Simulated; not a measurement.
In LDA in a plane-wave PAW code, Au in the fcc (Cu type) structure (Fm-3m) relaxes to a = 4.046 Å. Au has 12 nearest neighbours from 2.86 Å (cuboctahedral).

Electronic character: metallic (no gap).

Measured, for comparison: a (Å) 4.062 [static lattice; 0 K; as given in Daniel Mejia-Rodriguez, S. B. Trickey, Physical review. B. (2018), arXiv:1807.09216] against 4.046. The calculation is for a static lattice.

Symmetry was held in the LDA relaxation. Scalar-relativistic: spin–orbit coupling is off unless named, which matters more the heavier the elements.

Potentials: the earlier of the program's two PAW sets. The files were generated under PBE; for other functionals the program regenerates the frozen cores, and for LDA and PBEsol the local potential too.
